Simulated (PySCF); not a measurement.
# C5H8: geometry, NMR shifts, spin-spin couplings, electronic excitations and core binding energies

What NMR shifts, spin-spin couplings, electronic excitations and core binding energies should C5H8 (`C#CC(C)C`) show?

Computed with PySCF 2.14.0, with density-fitted response routines of our own, on a single molecule in the gas phase. Atoms are numbered from 0 throughout.

## (1) The starting structure

13 atoms, charge 0, multiplicity 1; geometry from: MMFF94s.

Bonds of the start (Å): C0–C1 1.20, C1–C2 1.48, C2–C3 1.53, C2–C4 1.53, C0–H5 1.07, C2–H6 1.10, C3–H7 1.10, C3–H8 1.10, C3–H9 1.10, C4–H10 1.10, C4–H11 1.10, C4–H12 1.10.

## (2) Geometry optimisation at PBE0-D3(BJ)/def2-SVP

What the job is given:

```
{"job": {"xc": "PBE0", "basis": "def2-SVP", "d3": "d3bj", "grid": 1, "kind": "geom"}, "charge": 0, "multiplicity": 1}
C      2.197826    -1.145382    -0.471974
C      1.209354    -0.604744    -0.055963
C     -0.003163     0.059041     0.459195
C     -1.241291    -0.777788     0.146257
C     -0.135349     1.459767    -0.133818
H      3.074834    -1.625081    -0.841283
H      0.083462     0.152595     1.548676
H     -1.161158    -1.776873     0.589460
H     -1.377617    -0.905351    -0.933878
H     -2.143309    -0.303970     0.547967
H     -0.224802     1.427038    -1.225824
H      0.741084     2.071766     0.107726
H     -1.019873     1.968981     0.263461
```

Launch:

```console
> OMP_NUM_THREADS=1 python probes_run.py task.json out
```

One launch serves the whole session: the jobs run in the order shown.

**Question.** This job is followed by: GIAO PBE0/pcSseg-1 NMR shielding, non-relativistic, gas phase; B3LYP/pcJ-1 indirect spin-spin coupling, non-relativistic, gas phase; TDDFT CAM-B3LYP/def2-SVPD, vertical, gas phase, core orbitals frozen in the response; GIAO wB97X-D/pcSseg-2 NMR shielding, non-relativistic, gas phase; delta-SCF UKS SCAN, pcX-2 on the ionised atom, pcseg-1 elsewhere, spin-free X2C. Predict these results of the whole session: point group; rotational constants (main isotopes); ¹³C shifts against TMS (PBE0/pcSseg-1, means over atoms taken as alike); ¹H shifts against TMS (PBE0/pcSseg-1, means over atoms taken as alike); surface potential, 1st and 99th percentile; largest coupling of the table (B3LYP/pcJ-1); lowest singlet (CAM-B3LYP/def2-SVPD); brightest single state of those computed; lowest triplet; vertical ionisation energy (ΔSCF); C1s binding energies, SCAN/pcX-2 (standing for 4 of 5 atoms); range of the shift of C1.

As calculated:

| quantity | value |
| --- | --- |
| point group | Cs |
| rotational constants (main isotopes) | 7.99, 3.82, 2.83 GHz |
| ¹³C shifts against TMS (PBE0/pcSseg-1, means over atoms taken as alike) | 92.7, 74.0, 24.6, 22.5 ppm |
| ¹H shifts against TMS (PBE0/pcSseg-1, means over atoms taken as alike) | 2.39, 1.88, 1.14 ppm |
| measured, and computed on the same scale | C2 δ 20.3, 22.5; C3 δ 22.8, 24.6 ppm |
| surface potential, 1st and 99th percentile | -0.92 V and 1.23 V |
| largest coupling of the table (B3LYP/pcJ-1) | ¹J(C,H) C0–H5, 270.8 Hz |
| lowest singlet (CAM-B3LYP/def2-SVPD) | 6.53 eV (190 nm), f = 0.000 |
| brightest single state of those computed | state 5, 7.56 eV, f = 0.062 |
| lowest triplet | 5.37 eV |
| vertical ionisation energy (ΔSCF) | 10.05 eV |
| C1s binding energies, SCAN/pcX-2 (standing for 4 of 5 atoms) | C2 291.50, C3 290.69, C0 290.03 eV |
| range of the shift of C1 | 92.7 to 96.3 ppm |

What this shows: Over 3 steps the energy fell by 0.021 eV; of the close pairs, C1–C2 changed most, 1.475 to 1.464 Å. At PBE0/pcSseg-1: The largest span, 314 ppm, is at C1, where the paramagnetic term is -173 ppm. 2 measured ¹³C shifts can be compared: mean absolute error 2.0 ppm, mean signed error +2.0 ppm. Vibration, temperature and solvent are missing from the calculation, and it holds one conformer, so part of the miss against the measured shifts is not the functional's. Of the pairs tabulated at B3LYP/pcJ-1, C0–H5 couples most strongly (270.8 Hz; Fermi contact 271.4 Hz). The first singlet state (HOMO→LUMO+5 0.20, HOMO→LUMO+2 0.19) lies at 6.53 eV and is dark; of the 10 states computed, the strongest absorption comes from state 5 at 7.56 eV. The lowest triplet lies 1.16 eV below the lowest singlet (triplets in Tamm-Dancoff, singlets in full TDDFT). ΔSCF puts the ionisation energy at 10.05 eV, 1.02 eV above −ε(HOMO). The C1s levels kept as sound span 1.47 eV, from C0 (terminal alkyne carbon) up to C2 (propargylic sp3 CH). Only 4 of the 5 C atoms are covered by sound results. Across the 2 runs the shift of C1 moves most, between 92.7 (PBE0/pcSseg-1) and 96.3 ppm (wB97X-D/pcSseg-2).

**Sources of the measured values.**

From Pretsch, Buehlmann, Badertscher, Structure Determination of Organic Compounds, 4th ed. (2009), for a solution: ¹³C shift of C2 against TMS 20.3 ppm; ¹³C shift of C3, C4 against TMS 22.8 ppm.

Run times: 6 timed runs behind this (inputs of 13 atoms) took 12 to 58 s of wall time each (median 23 s), on one thread of Arm Neoverse V1. Among them: PBE0/pcSseg-1 NMR shielding, 12 s; PBE0-D3(BJ)/def2-SVP geometry optimisation, 15 s; B3LYP/pcJ-1 indirect spin-spin coupling, 21 s; TDDFT CAM-B3LYP/def2-SVPD, 55 s; wB97X-D/pcSseg-2 NMR shielding, 58 s. Each time covers all that its run computed. The hosts were shared with other jobs, which can slow a run.
